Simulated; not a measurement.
System: NF₃, charge 0, singlet. NF3 (SMILES FN(F)F).
B3LYP-D3(BJ)/def2-TZVP minimum from the program:
```xyz
4

N     -0.0011     0.0133     0.4825
F      0.0003     1.2327    -0.1591
F      1.0712    -0.6215    -0.1057
F     -1.0707    -0.6215    -0.1104
```

Total energies in hartree. UHF or UKS for unpaired electrons; spin-orbit terms are left out. Cores are frozen in correlated methods. No relativity.

| species | HF/cc-pVTZ | CCSD(T)/cc-pVTZ | HF/cc-pVQZ | CCSD(T)/cc-pVQZ | CCSD(T)/cc-pVDZ | CCSDT(Q)/cc-pVDZ |
|---|---|---|---|---|---|---|
| 1: NF3 (SMILES FN(F)F) | -352.67373 | -353.68012 | -352.70301 | -353.79300 | -353.32081 | -353.32404 |
| 2: N (quartet) | -54.40069 | -54.51471 | -54.40372 | -54.52482 | -54.47850 | -54.47866 |
| 3: F (doublet) | -99.40552 | -99.62036 | -99.41377 | -99.65026 | -99.52757 | -99.52776 |

Problem. Work out the enthalpy of formation at 298 K (by atomisation, with harmonic B3LYP-D3(BJ) thermal terms and the atoms' measured values of the G2/97 table; no spin-orbit terms) in kcal/mol: take Hartree-Fock from cc-pVQZ, extrapolate the CCSD(T) correlation energy as X^-3 (X = 3, 4), and add CCSDT(Q) - CCSD(T) in cc-pVDZ. The further terms named in the bracket sum to +0.27562 hartree. 1 hartree = 627.51 kcal/mol.

Solution. 
Species 1: correlation (64·(-1.08999) - 27·(-1.00639))/37 = -1.15100; step -0.00323; E1 = -352.70301 + (-1.15100) + (-0.00323) = -353.85724
Species 2: correlation (64·(-0.12110) - 27·(-0.11402))/37 = -0.12627; step -0.00016; E2 = -54.40372 + (-0.12627) + (-0.00016) = -54.53015
Species 3: correlation (64·(-0.23649) - 27·(-0.21484))/37 = -0.25229; step -0.00019; E3 = -99.41377 + (-0.25229) + (-0.00019) = -99.66625
+1·E1 -1·E2 -3·E3 +0.27562 = -0.05272 hartree = -33.1 kcal/mol. Measured: -31.6 kcal/mol, -132.2 kJ/mol (G2/97 table in ASE (Curtiss et al.)); atomic spin-orbit terms, which the calculations lack, would raise the computed values. The composite differs from it by -1.5 kcal/mol; core, relativistic and spin-orbit terms are not in it.
